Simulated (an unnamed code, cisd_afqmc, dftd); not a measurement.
Species: CH$_{2}$O$_{2}$, charge 0, singlet. CH2O2 (SMILES OC=O).
B3LYP-D3(BJ)/def2-TZVP minimum from the unnamed code:
```xyz
5

O     -1.0316    -0.4355    -0.0191
C      0.0042     0.4206     0.0039
O      1.1586     0.1057     0.0179
H     -0.6697    -1.3375    -0.0221
H     -0.3712     1.4518     0.0079
```

Wanted: enthalpy of formation at 298 K (by atomisation, with harmonic B3LYP-D3(BJ) thermal terms and the atoms' measured values of the G2/97 table; no spin-orbit terms), in kcal/mol. Radicals and triplets start from unrestricted determinants; spin-orbit coupling is neglected. Correlated methods leave the cores frozen. Rows without X2C or -DK are non-relativistic. AFQMC/CISD: phaseless, guided by CISD from CCSD amplitudes; bars are statistical, one sigma. Outlying blocks are dropped, and bars are widened where a walk drifts. Over all cases where full CI ran beside it in this data, AFQMC minus full CI had a median of +0.1 mEh and passed +0.4 mEh in a tenth of the cases. CBS(X,Y): correlation extrapolated as X^-3, Hartree-Fock from the larger set (Q,5: extrapolated as (X+1)exp(-9√X)). A bracket is a step between two methods taken in the basis named. The functionals are non-relativistic, so their misses hold any scalar relativity. 'core' is core correlation in cc-pwCVTZ, 'X2C' scalar relativity in cc-pVTZ-DK, both at CCSD(T). Where a partner has so few electrons that a lower coupled-cluster level is exact, that level stands in.

Measured: -90.5 kcal/mol, -378.7 kJ/mol (G2/97 table in ASE (Curtiss et al.)); atomic spin-orbit terms, which the calculations lack, would raise the computed values.

```tsv
level	program	enthalpy of formation at 298 K (kcal/mol)	error against that value
HF/cc-pVTZ	unnamed code	80.2	170.7
CAM-B3LYP-D4/def2-TZVPD	unnamed code + dftd4	-91.3	-0.8
wB97M-V/def2-TZVPD	unnamed code	-90.9	-0.4
CCSD/cc-pVDZ	unnamed code	-39.3	51.2
CCSD(T)/cc-pVDZ	unnamed code	-47.2	43.3
CCSD(T)/CBS(cc-pVTZ,cc-pVQZ) + core + X2C	unnamed code	-90.9	-0.4
CCSD(T)/CBS(cc-pVQZ,cc-pV5Z)	unnamed code	-89.7	0.8
CCSDT(Q)/cc-pVDZ	unnamed code	-48.1	42.4
AFQMC/CISD/cc-pVDZ	cisd_afqmc	-48.2 ± 0.3	42.3
CCSD(T)/CBS(cc-pVQZ,cc-pV5Z) + [CCSDT(Q) - CCSD(T)]/cc-pVDZ + core + X2C	unnamed code	-91.8	-1.3
```
